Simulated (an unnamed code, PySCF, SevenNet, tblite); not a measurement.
Lattice constant a of rock-salt LiH: levels of theory against measurement

Reference value: 3.979 Å (measured, static lattice: zero-point anharmonic expansion removed; as tabulated in Mejia-Rodriguez and Trickey (2018), arXiv:1807.09216).

```tsv
level (code)	value (Å)
GFN2-xTB (tblite)	4.265
SevenNet-l3i5	4.008
LDA (unnamed code)	?
PBE (unnamed code)	4.006
PBE-D3(BJ) (unnamed code)	?
r²SCAN (unnamed code)	4.005
B3LYP (VWN-RPA form) (unnamed code)	?
HSE06 (unnamed code)	3.987
Hartree–Fock (unnamed code)	4.110
MP2 (PySCF)	4.009 ± 0.02
CCSD (PySCF)	4.031 ± 0.02
CCSD(T) (PySCF)	?
```

Question: Some entries are withheld; supply them.

Answer: 
- LDA (unnamed code), value (Å): 3.908
- PBE-D3(BJ) (unnamed code), value (Å): 3.877
- B3LYP (VWN-RPA form) (unnamed code), value (Å): 4.001
- CCSD(T) (PySCF), value (Å): 4.024 ± 0.02

Errors against the reference: GFN2-xTB +7.19 %, SevenNet-l3i5 +0.73 %, LDA -1.78 %, PBE +0.68 %, PBE-D3(BJ) -2.56 %, r²SCAN +0.65 %, B3LYP (VWN-RPA form) +0.55 %, HSE06 +0.20 %, Hartree–Fock +3.29 %, MP2 +0.75 %, CCSD +1.31 %, CCSD(T) +1.13 %.

Of the ranked levels HSE06 (+0.20 %) comes nearest. Farthest off among them: GFN2-xTB (+7.19 %). Within 2 %: SevenNet-l3i5, LDA, PBE, r²SCAN, B3LYP (VWN-RPA form), HSE06, MP2, CCSD, CCSD(T).

Published values of wave-function and many-body methods: 4.061 ± 0.001 Å (published DMC value, zero-point energy included (PBE phonons), all-electron; Binnie et al. (2010), arXiv:1007.3687).

A ± on a computed value is a rough bar: the spread of its extrapolation, a floor set from checks against published values, or a statistical error. MP2, CCSD and CCSD(T): the Li 1s shell is left out of the correlation, and the bar does not cover this; correlating it would shorten the lattice constant, so part of their excess over the reference may come from the frozen core. GFN2-xTB: the method was fitted mainly to molecules. GFN2-xTB: the run uses a supercell at the zone centre in place of a k mesh. Cutoffs and k meshes differ between the levels. The unnamed code's density-functional and Hartree–Fock values are scalar-relativistic unless marked +SOC, with PAW data made under PBE.

Machine-learned potentials (SevenNet-l3i5) are trained on DFT data: a solid inside that data is no test of them.

Differences are worked out from the printed values.
